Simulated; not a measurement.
**C₂H₆FNO₂: trial inputs and their diagnosis**

Aim: try 3 inputs for C₂H₆FNO₂ as typed, read how each ends, and find what has to change.

Program: an electronic-structure code, Gaussian basis. Level of theory: the settings change from run to run. These are calculated values, not measurements.

## Step 1: The geometry

The geometry comes from an earlier relaxation with PBE0-D4 in a triple-zeta def2 set; it is a stationary point, not always the lowest conformer.

SMILES `CNC(O)(O)F`, 12 atoms, charge 0, spin multiplicity 1.

Atoms are counted from 1 here; the program's logs count them from 0.

Bond lengths: C1–N2 1.451 Å, C1–H7 1.090 Å, C1–H8 1.090 Å, C1–H9 1.096 Å, N2–C3 1.407 Å, N2–H10 1.010 Å, C3–O4 1.381 Å, C3–O5 1.373 Å, C3–F6 1.385 Å, O4–H11 0.963 Å, O5–H12 0.963 Å. Angles: N2–C1–H7 108.7°, N2–C1–H8 109.3°, N2–C1–H9 113.6°, H7–C1–H8 108.0°, H7–C1–H9 109.0°, H8–C1–H9 108.1°, C1–N2–C3 115.9°, C1–N2–H10 112.8°, C3–N2–H10 109.4°, N2–C3–O4 112.4°, N2–C3–O5 107.0°, N2–C3–F6 113.1°, O4–C3–O5 113.4°, O4–C3–F6 102.8°, O5–C3–F6 108.1°, C3–O4–H11 106.0°, C3–O5–H12 107.0°.

## Step 2: Input 1

in.yaml reads:

```yaml
crystal:
  periodic: [false, false, false]
  atoms:
    - {symbol: C, position_ang: [0.154359, -0.751090, 0.583757]}
    - {symbol: N, position_ang: [0.488567, -0.194849, -0.031373]}
    - {symbol: C, position_ang: [-0.116686, 0.430920, -0.217519]}
    - {symbol: O, position_ang: [-0.947724, 0.155714, -0.669025]}
    - {symbol: O, position_ang: [0.296580, 1.134339, -0.794308]}
    - {symbol: F, position_ang: [-0.398634, 0.967201, 0.455362]}
    - {symbol: H, position_ang: [0.584758, -1.449397, 0.725335]}
    - {symbol: H, position_ang: [-0.425031, -1.002816, 0.413774]}
    - {symbol: H, position_ang: [0.106420, -0.555003, 1.177388]}
    - {symbol: H, position_ang: [1.128746, 0.043111, 0.081551]}
    - {symbol: H, position_ang: [-0.644930, -0.192499, -1.003078]}
    - {symbol: H, position_ang: [-0.069366, 1.401285, -0.806953]}
basis:
  gaussian: {orbitals: def2-mTZVPP, point_charges: [{charge: 0.50, position_ang: [4.836, 0.988, 0.494]}]}
hamiltonian: {xc: {name: PBE}}
```

Launch:

```
$ dft run in.yaml --threads 4 --pin off --events-out ev --progress --plain --max-ram 10444MiB
```

What it wrote:

```text
Functional definition: PBE
  name "PBE"
  cite "Perdew, Burke & Ernzerhof, Phys. Rev. Lett. 77, 3865 (1996) doi:10.1103/PhysRevLett.77.3865"
  parent pbe
  parameter kappa = 0.804
  parameter beta = 0.06672455060314922
  exchange = pbe_x(kappa = kappa, mu = beta*pi^2/3)
  correlation = pbe_c(beta = beta)
1324 factors; their error is unknown
mean field evaluation 1: about -10263.0508 eV, gradient 1.9e2 eV
mean field evaluation 2: about -9978.7788 eV, gradient 4.2e2 eV
mean field evaluation 4: about -10314.8223 eV, gradient 2.6e1 eV
mean field evaluation 8: about -10315.7871 eV, gradient 2.1e-1 eV
mean field evaluation 16: about -10315.7672 eV, gradient 8.9e-5 eV
mean field -10315.76724228 eV, -379.0974538755 hartree, gradient 3.3e-5 eV, S^2 0.000000; 0 other end points of the search recorded, 0 dependent functions left out
reference -10315.76726912 eV, -379.0974548620 hartree; 25, 25 occupied and 139, 139 virtual orbitals, 1324 factors
Total energy: -10315.76726912 eV, -379.0974548620 hartree
```

Run time: 1.6 s. Hardware: 4 threads of Arm Neoverse V2, shared host; peak memory 0.5 GiB.

What is wrong: The run converged, but a converged run isn't a right one. The geometry is squeezed well below its size. The shortest distance is 0.45 Å (O5–H12), against 0.96 Å in the relaxed molecule. Its energy is no property of the relaxed molecule. Fix: use the relaxed coordinates, and remove the point charge.

## Step 3: Input 2

in.yaml reads:

```yaml
crystal:
  periodic: [false, false, false]
  atoms:
    - {symbol: C, position_ang: [0.486160, -2.365593, 1.838569]}
    - {symbol: N, position_ang: [1.318941, -0.613687, -0.098810]}
    - {symbol: C, position_ang: [-0.367508, 1.357202, -0.685085]}
    - {symbol: O, position_ang: [-2.558484, 0.490428, -1.806106]}
    - {symbol: O, position_ang: [0.934091, 3.062274, -2.144322]}
    - {symbol: F, position_ang: [-1.255514, 2.611064, 1.434183]}
    - {symbol: H, position_ang: [1.841721, -3.912807, 1.958123]}
    - {symbol: H, position_ang: [-1.338655, -3.158413, 1.303198]}
    - {symbol: H, position_ang: [0.287293, -1.498293, 3.708237]}
    - {symbol: H, position_ang: [3.047173, 0.116383, 0.256848]}
    - {symbol: H, position_ang: [-2.031236, -0.606283, -3.159239]}
    - {symbol: H, position_ang: [-0.218471, 4.413411, -2.541536]}
basis:
  gaussian: {orbitals: def2-SVPD, fitting: {mean_field: cc-pVTZ-jkfit}}
magnetization: {spin_polarized: true, initial_magnetization: 2}
hamiltonian: {xc: {name: revPBE0}}
output: {forces: true}
```

Launched as before.

What it wrote, cut to the lines that bear on the results:

```text
Functional definition: revPBE0
  name "revPBE0"
  cite "Zhang & Yang, Phys. Rev. Lett. 80, 890 (1998) doi:10.1103/PhysRevLett.80.890"
  cite "Adamo & Barone, J. Chem. Phys. 110, 6158 (1999) doi:10.1063/1.478522"
  cite "Perdew, Burke & Ernzerhof, Phys. Rev. Lett. 77, 3865 (1996) doi:10.1103/PhysRevLett.77.3865"
[...]
654 factors; integrals over basis functions are off by at most 5.3e-1 eV
[...]
mean field -10419.26826832 eV, -382.9010464270 hartree, gradient 7.5e-6 eV, S^2 6.643307; 8 other end points of the search recorded, 0 dependent functions left out
[...]
reference -10419.26834715 eV, -382.9010493239 hartree; 26, 24 occupied and 151, 153 virtual orbitals, 654 factors
Total energy: -10419.26834715 eV, -382.9010493239 hartree
Atom 0 at     0.486160    -2.365593     1.838569 Å, force    -0.617484    -1.400231     1.246888 eV/Å
[...]
Atom 2 at    -0.367508     1.357202    -0.685085 Å, force    -0.322998     0.526085     0.423516 eV/Å
Atom 3 at    -2.558484     0.490428    -1.806106 Å, force     1.139334    -1.220593    -1.491468 eV/Å
Atom 4 at     0.934091     3.062274    -2.144322 Å, force    -1.772033     1.346075    -0.270003 eV/Å
Atom 5 at    -1.255514     2.611064     1.434183 Å, force     0.328994    -0.543688    -0.922345 eV/Å
Atom 6 at     1.841721    -3.912807     1.958123 Å, force    -1.477225     1.652366    -0.112453 eV/Å
Atom 7 at    -1.338655    -3.158413     1.303198 Å, force     1.985497     0.846769     0.598613 eV/Å
Atom 8 at     0.287293    -1.498293     3.708237 Å, force     0.200440    -0.915170    -1.939370 eV/Å
Atom 9 at     3.047173     0.116383     0.256848 Å, force    -1.639430    -0.661551    -0.325570 eV/Å
Atom 10 at    -2.031236    -0.606283    -3.159239 Å, force    -0.646845     1.443354     1.785509 eV/Å
Atom 11 at    -0.218471     4.413411    -2.541536 Å, force     1.483476    -1.741652     0.557788 eV/Å
Dipole moment:     0.008467    -0.341706    -0.815159 e Å
```

Run time: 33 s. Hardware: 4 threads of Arm Neoverse V2, shared host; peak memory 0.69 GiB.

**Diagnosis.** The run converged, but a converged run isn't a right one. The coordinates are in bohr but typed as ångström. The shortest distance is 1.82 Å (O4–H11), against 0.96 Å in the relaxed molecule. It also asks for charge 0 and multiplicity 3, another species or state than the molecule above. Its energy is no property of the relaxed molecule. To mend it, take the coordinates from the file in ångström, and set charge and spin to those of the species named.

## Step 4: Input 3

in.yaml reads:

```yaml
crystal:
  periodic: [false, false, false]
  atoms:
    - {symbol: C, position_ang: [0.250573, -1.287865, 0.958676]}
    - {symbol: N, position_ang: [0.685198, -0.327487, -0.060060]}
    - {symbol: C, position_ang: [-0.217980, 0.742908, -0.406936]}
    - {symbol: O, position_ang: [-1.378712, 0.275327, -0.978639]}
    - {symbol: O, position_ang: [0.578685, 1.554628, -1.134712]}
    - {symbol: F, position_ang: [-0.684092, 1.375434, 0.715960]}
    - {symbol: H, position_ang: [1.008619, -2.052481, 1.040863]}
    - {symbol: H, position_ang: [-0.709752, -1.638371, 0.656692]}
    - {symbol: H, position_ang: [0.184259, -0.824797, 1.929033]}
    - {symbol: H, position_ang: [1.649919, 0.024188, 0.155124]}
    - {symbol: H, position_ang: [-1.068149, -0.322990, -1.680711]}
    - {symbol: H, position_ang: [-0.091304, 2.352754, -1.382874]}
basis:
  gaussian: {orbitals: def2-TZVPP, final_grid: {core_spheres: 1, valence_spheres: 1, degree: 1}}
magnetization: {spin_polarized: true, initial_magnetization: 0}
hamiltonian: {xc: {name: wB97M-V}}
```

Same command.

What it wrote, cut to the lines that bear on the results:

```text
Functional definition: wB97M-V
  name "wB97M-V"
  cite "Mardirossian & Head-Gordon, J. Chem. Phys. 144, 214110 (2016) doi:10.1063/1.4952647"
  cite "Becke, J. Chem. Phys. 107, 8554 (1997) doi:10.1063/1.475007"
  cite "Vydrov & Van Voorhis, J. Chem. Phys. 133, 244103 (2010) doi:10.1063/1.3521275"
  # Of w^i u^j: cxij and so on, Table III.
[...]
  gx(w, u) = 1 - cx + cx01*u + cx10*w
  gss(w, u) = css00 + css04*u^4 + css10*w + css20*w^2 + css43*w^4*u^3
  gos(w, u) = cos00 + cos10*w + (cos20 + cos21*u)*w^2 + (cos60 + cos61*u)*w^6
[...]
      + integral(e_c_pw_mod_opposite_spin*gos(b97_w_opposite, b97_u_opposite)) + vv10(b, c)
1327 factors; their error is unknown
315 factors; integrals over basis functions are off by at most 8.6e-6 eV
[...]
a density is far from that of the atoms, so the factors are made again for it
1854 factors; integrals over basis functions are off by at most 9.7e-4 eV
315 factors; integrals over basis functions are off by at most 8.6e-6 eV
mean field -10510.41458806 eV, -386.2506118962 hartree, gradient 4.5e-5 eV, S^2 0.000000; 0 other end points of the search recorded, 0 dependent functions left out
reference -10510.41467757 eV, -386.2506151856 hartree; 25, 25 occupied and 245, 245 virtual orbitals, 1854 factors
Total energy: -10510.41467757 eV, -386.2506151856 hartree
```

Run time: 45 s. Hardware: 4 threads of Arm Neoverse V2, shared host; peak memory 1.2 GiB.

What is wrong: The run converged, but a converged run isn't a right one. The integration grid is far too coarse. Its coordinates are also moved off the relaxed structure (shortest distance 0.97 Å, against 0.96 Å), and have to be restored too. Its energy carries the error of the grid. Fix: drop final_grid and take the default grid.

## Step 5: Summary

```csv
input,level,ended,cause,time
1,PBE/def2-mTZVPP,converged,the geometry is squeezed well below its size,1.6 s
2,revPBE0/def2-SVPD,converged,the coordinates are in bohr but typed as ångström,33 s
3,wB97M-V/def2-TZVPP,converged,the integration grid is far too coarse,45 s
```

In words: 3 converged. The dangerous case is the input that converges on a wrong geometry, charge, spin, basis or grid: often only a look at the input shows it.
